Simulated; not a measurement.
Cubic perovskite KTaO₃ was calculated with Hartree–Fock (plane waves, PAW).

Settings: plane-wave cutoff 460 eV, 6×6×6 k mesh, Fermi–Dirac smearing 0.01 eV, scalar-relativistic PAW data made under PBE.

Response to compression and expansion:

```
V (Å³/atom)  P (GPa)  direct gap at Γ (eV)  smallest gap on the k mesh (eV)
-----------  -------  --------------------  -------------------------------
12.075         13.62                12.852                           12.158
12.392          6.49                12.745                           12.053
12.776         -0.96                12.610                           11.926
13.028         -5.26                12.519                           11.842
13.346        -10.09                12.402                           11.737
```

The fundamental gap (11.94 eV at the equilibrium volume, on the SCF mesh) lies elsewhere than Γ–Γ.

Measured, for comparison: band gap 3.64 eV (temperature not stated, no zero-point or thermal correction, indirect; as tabulated in Himmetoglu and Janotti (2016), arXiv:1601.06205).

Note: the relaxation could not lower the start's symmetry, so the cell can be a saddle point above a distorted one.

Spin–orbit coupling is not included.

The program is a first-principles code.
